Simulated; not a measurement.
Results of HSE06 (plane waves, PAW) for bcc Mo.

Settings: plane-wave cutoff 520 eV, 14×14×14 k mesh, Fermi–Dirac smearing of a width set by the program, no spin polarisation, scalar-relativistic PAW data made under PBE.

Cell (relaxed at this level):

```cif
data_Mo2
_chemical_formula_sum 'Mo2'
_space_group_name_H-M_alt 'Im-3m'
_space_group_IT_number 229
_space_group_name_Hall '-I 4 2 3'
_cell_length_a 3.13638
_cell_length_b 3.13638
_cell_length_c 3.13638
_cell_angle_alpha 90.000
_cell_angle_beta 90.000
_cell_angle_gamma 90.000
loop_
_atom_site_label
_atom_site_type_symbol
_atom_site_symmetry_multiplicity
_atom_site_Wyckoff_symbol
_atom_site_fract_x
_atom_site_fract_y
_atom_site_fract_z
_atom_site_occupancy
Mo1 Mo 2 a 0.00000 0.00000 0.00000 1
```
(The calculation used a cell of 1 atom; values per cell refer to that cell.)

Task: Predict the Poisson ratio, elastic constant C12, elastic constant C44 and elastic constant C11.

Result: 
- Poisson ratio = 0.301
- elastic constant C12 = 181 GPa
- elastic constant C44 = 116 GPa
- elastic constant C11 = 514 GPa

Measured, for comparison: elastic constant C12 160 GPa, elastic constant C44 112 GPa, elastic constant C11 478 GPa (0 K, 300 K values taken to 0 K by the source's computed thermal shift; zero-point effects included; as tabulated in Gong and Corso (2024), arXiv:2406.16634). Computed (rounded) less measured: elastic constant C12 +13 %, elastic constant C44 +4 %, elastic constant C11 +8 %.

Note: hybrids on metals are sensitive to the k mesh; shear constants of such metals converge slowly with the k mesh.

Elastic constants are with the ions relaxed.

Computed values are for the static lattice.

Cost on a shared machine: very roughly 90 core-minutes.
